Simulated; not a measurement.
# C₂H₃F₃O: a spread of methods and bases, part 2 of 2

Gaussian basis; the settings change from run to run. The steps go on from the part before.

## (7) B97/6-31G

Set apart from the defaults: coordinates scaled by 0.96.

File in.yaml:

```yaml
crystal:
  periodic: [false, false, false]
  atoms:
    - {symbol: F, position_ang: [-0.175557, -1.842563, -0.052017]}
    - {symbol: C, position_ang: [0.698156, -0.890963, 0.202875]}
    - {symbol: O, position_ang: [0.473204, 0.163185, -0.575293]}
    - {symbol: C, position_ang: [-0.588354, 0.871869, -0.264891]}
    - {symbol: F, position_ang: [-0.738238, 1.737275, -1.193830]}
    - {symbol: F, position_ang: [-0.392780, 1.510799, 0.850080]}
    - {symbol: H, position_ang: [1.653276, -1.240378, -0.040042]}
    - {symbol: H, position_ang: [0.616100, -0.649151, 1.221328]}
    - {symbol: H, position_ang: [-1.460653, 0.295478, -0.164721]}
basis:
  gaussian: {orbitals: 6-31G}
hamiltonian: {xc: {name: B97}}
```

Launch:

```
$ dft run in.yaml --threads 4 --pin off --events-out ev --progress --plain --max-ram 10444MiB
```

Standard output:

```text
Functional definition: B97
  name "B97"
  cite "Becke, J. Chem. Phys. 107, 8554 (1997) doi:10.1063/1.475007"
  parameter cx = 0.1943
  parameter cx0 = 0.8094
  parameter cx1 = 0.5073
  parameter cx2 = 0.7481
  parameter css0 = 0.1737
  parameter css1 = 2.3487
  parameter css2 = -2.4868
  parameter cos0 = 0.9454
  parameter cos1 = 0.7471
  parameter cos2 = -4.5961
  exchange = spin_sum(e_x_unif_s*poly(b97_u_x, cx0, cx1, cx2)) + cx*exact_x
  correlation = spin_sum(e_c_pw_same_spin*poly(b97_u_same, css0, css1, css2))
      + integral(e_c_pw_opposite_spin*poly(b97_u_opposite, cos0, cos1, cos2))
650 factors; integrals over basis functions are off by at most 1.8e-4 eV
mean field evaluation 1: about -12308.1123 eV, gradient 4.3e1 eV
mean field evaluation 2: about -12306.6008 eV, gradient 5.3e1 eV
mean field evaluation 4: about -12311.0163 eV, gradient 1.7e0 eV
mean field evaluation 8: about -12311.2245 eV, gradient 7.4e-2 eV
mean field evaluation 16: about -12311.2246 eV, gradient 3.8e-5 eV
mean field -12311.22455149 eV, -452.4291574194 hartree, gradient 3.8e-5 eV, S^2 0.000000; 0 other end points of the search recorded, 0 dependent functions left out
reference -12311.22456242 eV, -452.4291578212 hartree; 25, 25 occupied and 35, 35 virtual orbitals, 650 factors
Total energy: -12311.22456242 eV, -452.4291578212 hartree
```

It took 1.3 s on 4 threads of Arm Neoverse V2, shared host.

## (8) wB97X-V/cc-pVTZ

File in.yaml:

```yaml
crystal:
  periodic: [false, false, false]
  atoms:
    - {symbol: F, position_ang: [-0.182871, -1.919336, -0.054184]}
    - {symbol: C, position_ang: [0.727245, -0.928087, 0.211328]}
    - {symbol: O, position_ang: [0.492921, 0.169984, -0.599264]}
    - {symbol: C, position_ang: [-0.612869, 0.908196, -0.275928]}
    - {symbol: F, position_ang: [-0.768998, 1.809662, -1.243573]}
    - {symbol: F, position_ang: [-0.409146, 1.573749, 0.885500]}
    - {symbol: H, position_ang: [1.722162, -1.292061, -0.041710]}
    - {symbol: H, position_ang: [0.641771, -0.676199, 1.272217]}
    - {symbol: H, position_ang: [-1.521514, 0.307789, -0.171585]}
basis:
  gaussian: {orbitals: cc-pVTZ}
hamiltonian: {xc: {name: wB97X-V}}
```

Same command.

Standard output:

```text
Functional definition: wB97X-V
  name "wB97X-V"
  cite "Mardirossian & Head-Gordon, Phys. Chem. Chem. Phys. 16, 9904 (2014) doi:10.1039/C3CP54374A"
  cite "Becke, J. Chem. Phys. 107, 8554 (1997) doi:10.1063/1.475007"
  cite "Vydrov & Van Voorhis, J. Chem. Phys. 133, 244103 (2010) doi:10.1063/1.3521275"
  parameter omega = 0.3/bohr
  parameter cx = 0.167
  parameter cx1 = 0.603
  parameter cx2 = 1.194
  parameter css0 = 0.556
  parameter css1 = -0.257
  parameter cos0 = 1.219
  parameter cos1 = -1.850
  parameter b = 6.0
  parameter c = 0.01
  exchange = spin_sum(e_x_unif_sr(omega)*poly(b97_u_x, 1 - cx, cx1, cx2)) + cx*exact_x_sr(omega) + exact_x_lr(omega)
  correlation = spin_sum(e_c_pw_same_spin*poly(b97_u_same, css0, css1))
      + integral(e_c_pw_opposite_spin*poly(b97_u_opposite, cos0, cos1)) + vv10(b, c)
1113 factors; their error is unknown
249 factors; integrals over basis functions are off by at most 6.1e-6 eV
mean field evaluation 1: about -12317.9046 eV, gradient 4.8e1 eV
mean field evaluation 2: about -12318.2516 eV, gradient 4.8e1 eV
mean field evaluation 4: about -12321.1765 eV, gradient 7.6e-1 eV
mean field evaluation 8: about -12321.1511 eV, gradient 6.3e-2 eV
mean field evaluation 16: about -12321.1511 eV, gradient 6.4e-5 eV
mean field -12321.15106219 eV, -452.7939499594 hartree, gradient 6.4e-5 eV, S^2 0.000000; 0 other end points of the search recorded, 0 dependent functions left out
reference -12321.15106085 eV, -452.7939499099 hartree; 25, 25 occupied and 197, 197 virtual orbitals, 1113 factors
Total energy: -12321.15106085 eV, -452.7939499099 hartree
```

Run time: 4 s. Hardware: 4 threads of Arm Neoverse V2, shared host; peak memory 0.5 GiB.

## (9) BHLYP/ANO-RCC-VTZP

Options: charge -1, multiplicity 2, atoms shaken by 0.03 Å, finite nuclei, D4 dispersion.

File in.yaml:

```yaml
crystal:
  periodic: [false, false, false]
  atoms:
    - {symbol: F, position_ang: [-0.146010, -1.928289, -0.072785]}
    - {symbol: C, position_ang: [0.746162, -0.930181, 0.209421]}
    - {symbol: O, position_ang: [0.535786, 0.165555, -0.581767]}
    - {symbol: C, position_ang: [-0.565271, 0.954639, -0.270601]}
    - {symbol: F, position_ang: [-0.761242, 1.797832, -1.231143]}
    - {symbol: F, position_ang: [-0.395796, 1.576286, 0.905207]}
    - {symbol: H, position_ang: [1.748852, -1.267803, -0.042061]}
    - {symbol: H, position_ang: [0.639351, -0.646149, 1.252687]}
    - {symbol: H, position_ang: [-1.515389, 0.324694, -0.202262]}
basis:
  gaussian: {orbitals: ANO-RCC-VTZP, nuclear_model: gaussian}
total_charge: -1
magnetization: {spin_polarized: true, initial_magnetization: 1}
hamiltonian: {xc: {name: BHLYP}, dispersion: d4}
output: {forces: true}
```

Same command.

Standard output:

```text
Functional definition: BHLYP
  name "BHLYP"
  cite "Becke, J. Chem. Phys. 98, 1372 (1993) doi:10.1063/1.464304"
  cite "Becke, Phys. Rev. A 38, 3098 (1988) doi:10.1103/PhysRevA.38.3098"
  cite "Lee, Yang & Parr, Phys. Rev. B 37, 785 (1988) doi:10.1103/PhysRevB.37.785"
  parameter a = 0.5
  exchange = (1 - a)*b88_x + a*exact_x
  correlation = lyp_c
1704 factors; their error is unknown
mean field evaluation 1: about -12326.6232 eV, gradient 2.4e1 eV
mean field evaluation 2: about -12327.5924 eV, gradient 2.1e1 eV
mean field evaluation 4: about -12329.0265 eV, gradient 1.4e0 eV
mean field evaluation 8: about -12329.0401 eV, gradient 1.3e-1 eV
mean field evaluation 16: about -12329.1525 eV, gradient 6.1e-3 eV
mean field evaluation 32: about -12329.1525 eV, gradient 6.7e-7 eV
mean field -12329.15245861 eV, -453.0879958543 hartree, gradient 6.7e-7 eV, S^2 0.750152; 5 other end points of the search recorded, 0 dependent functions left out
the calculation of the forces begins
reference -12329.15260456 eV, -453.0880012180 hartree; 26, 25 occupied and 196, 197 virtual orbitals, 1704 factors
Total energy: -12329.31468525 eV, -453.0939575735 hartree
Relativity: scalar
Atom 0 at    -0.146010    -1.928289    -0.072785 Å, force     0.063679     0.259529    -0.021526 eV/Å
Atom 1 at     0.746162    -0.930181     0.209421 Å, force     0.487179    -0.074175     0.383389 eV/Å
Atom 2 at     0.535786     0.165555    -0.581767 Å, force    -1.267588     1.562310    -0.416640 eV/Å
Atom 3 at    -0.565271     0.954639    -0.270601 Å, force    -1.278298    -3.802506     0.841503 eV/Å
Atom 4 at    -0.761242     1.797832    -1.231143 Å, force     0.452840     1.475453    -0.878829 eV/Å
Atom 5 at    -0.395796     1.576286     0.905207 Å, force     0.158711     0.363882    -0.436189 eV/Å
Atom 6 at     1.748852    -1.267803    -0.042061 Å, force    -0.240885    -0.152375     0.326472 eV/Å
Atom 7 at     0.639351    -0.646149     1.252687 Å, force     0.116961    -0.475536    -0.036389 eV/Å
Atom 8 at    -1.515389     0.324694    -0.202262 Å, force     1.507401     0.843420     0.238211 eV/Å
Dipole moment:    -0.983027     1.067713    -0.538597 e Å
```

It took 17 s on 4 threads of Arm Neoverse V2, shared host; peak memory 0.98 GiB.

Largest force 4.099 eV/Å, ⟨S²⟩ 0.750.

## (10) B2GP-PLYP/6-31++G**

Options: charge +1, multiplicity 2.

File in.yaml:

```yaml
crystal:
  periodic: [false, false, false]
  atoms:
    - {symbol: F, position_ang: [-0.182871, -1.919336, -0.054184]}
    - {symbol: C, position_ang: [0.727245, -0.928087, 0.211328]}
    - {symbol: O, position_ang: [0.492921, 0.169984, -0.599264]}
    - {symbol: C, position_ang: [-0.612869, 0.908196, -0.275928]}
    - {symbol: F, position_ang: [-0.768998, 1.809662, -1.243573]}
    - {symbol: F, position_ang: [-0.409146, 1.573749, 0.885500]}
    - {symbol: H, position_ang: [1.722162, -1.292061, -0.041710]}
    - {symbol: H, position_ang: [0.641771, -0.676199, 1.272217]}
    - {symbol: H, position_ang: [-1.521514, 0.307789, -0.171585]}
basis:
  gaussian: {orbitals: "6-31++G**"}
total_charge: 1
magnetization: {spin_polarized: true, initial_magnetization: 1}
hamiltonian: {xc: {name: B2GP-PLYP}}
output: {forces: true}
```

Same command.

Standard output:

```text
Functional definition: B2GP-PLYP
  name "B2GP-PLYP"
  cite "Karton, Tarnopolsky, Lamère, Schatz & Martin, J. Phys. Chem. A 112, 12868 (2008) doi:10.1021/jp801805p"
  cite "Becke, Phys. Rev. A 38, 3098 (1988) doi:10.1103/PhysRevA.38.3098"
  cite "Lee, Yang & Parr, Phys. Rev. B 37, 785 (1988) doi:10.1103/PhysRevB.37.785"
  parameter a = 0.65
  parameter c = 0.36
  exchange = (1 - a)*b88_x + a*exact_x
  correlation = (1 - c)*lyp_c + c*(mp2_os + mp2_ss)
1129 factors; integrals over basis functions are off by at most 9.9e-4 eV
mean field evaluation 1: about -12277.6309 eV, gradient 4.3e1 eV
mean field evaluation 2: about -12277.6810 eV, gradient 4.3e1 eV
mean field evaluation 4: about -12283.7080 eV, gradient 3.3e0 eV
mean field evaluation 8: about -12283.8947 eV, gradient 1.3e0 eV
mean field evaluation 16: about -12284.6702 eV, gradient 3.6e-2 eV
mean field -12284.67020322 eV, -451.4533031199 hartree, gradient 3.2e-6 eV, S^2 0.758452; 2 other end points of the search recorded, 0 dependent functions left out
6 core orbitals not correlated: weight in the atoms' cores, before any rotation towards them, 1.000 or more for the frozen orbitals, at most 0.000 for the correlated occupied ones
reference -12284.67033404 eV, -451.4533079274 hartree; 19, 18 occupied and 107, 108 virtual orbitals, 1129 factors
second order -29.42441338 eV of doubles, -0.00000000 eV of singles
the calculation of the forces begins
Total energy: -12295.26312286 eV, -451.8425857363 hartree
Atom 0 at    -0.182871    -1.919336    -0.054184 Å, force    -0.094965     0.999467    -0.142297 eV/Å
Atom 1 at     0.727245    -0.928087     0.211328 Å, force     1.620507    -3.701976     1.075357 eV/Å
Atom 2 at     0.492921     0.169984    -0.599264 Å, force     1.236087     0.469537    -0.543813 eV/Å
Atom 3 at    -0.612869     0.908196    -0.275928 Å, force    -3.630275     3.611116    -0.110391 eV/Å
Atom 4 at    -0.768998     1.809662    -1.243573 Å, force     0.246752    -0.658177     0.183706 eV/Å
Atom 5 at    -0.409146     1.573749     0.885500 Å, force     0.722253    -0.900259    -0.355153 eV/Å
Atom 6 at     1.722162    -1.292061    -0.041710 Å, force    -0.134310     0.098908    -0.043353 eV/Å
Atom 7 at     0.641771    -0.676199     1.272217 Å, force    -0.075857     0.632815     0.091066 eV/Å
Atom 8 at    -1.521514     0.307789    -0.171585 Å, force     0.109807    -0.551429    -0.155122 eV/Å
Dipole moment:     0.373161    -0.454407     0.237266 e Å
```

It took 11 s on 4 threads of Arm Neoverse V2, shared host; peak memory 0.81 GiB.

Largest force 5.122 eV/Å, ⟨S²⟩ 0.758.

## (11) The runs in one table

```csv
level,charge,multiplicity,geometry,functions,energy (eV),time
revPBE/cc-pVDZ,0,1,relaxed,99,-12317.046,0.75 s
B2PLYP/pcseg-2,1,2,relaxed,222,-12305.158,23 s
PBE0/x2c-TZVPPall,-1,2,relaxed,228,-12319.932,7 s
CAM-B3LYP/cc-pVTZ-DK,0,1,relaxed,222,-12331.279,9 s
rPW86-PBE/def2-mTZVPP,0,1,relaxed,149,-12346.811,2.2 s
B97/6-31G,0,1,scaled,60,-12311.225,1.3 s
wB97X-V/cc-pVTZ,0,1,relaxed,222,-12321.151,4 s
BHLYP/ANO-RCC-VTZP,-1,2,shaken,222,-12329.315,17 s
B2GP-PLYP/6-31++G**,1,2,relaxed,132,-12295.263,11 s
```

## (12) Results

The summary covers parts 1 to 2.

| quantity | value |
| --- | --- |
| runs | 9 |
| quickest | revPBE/cc-pVDZ, 0.75 s |
| slowest | B2PLYP/pcseg-2, 23 s |
| spread of total energies, same state and geometry | 29.8 eV |

In words: Run time spans a factor of 31, from revPBE/cc-pVDZ to B2PLYP/pcseg-2. The jobs differ in tasks and options as well as level. The totals spread over 30 eV; they can't be compared across methods or bases. At the PBE0-D4/def2-TZVP geometry and in the same state, runs without warnings or point charges leave forces up to 1.27 eV/Å (revPBE/cc-pVDZ).
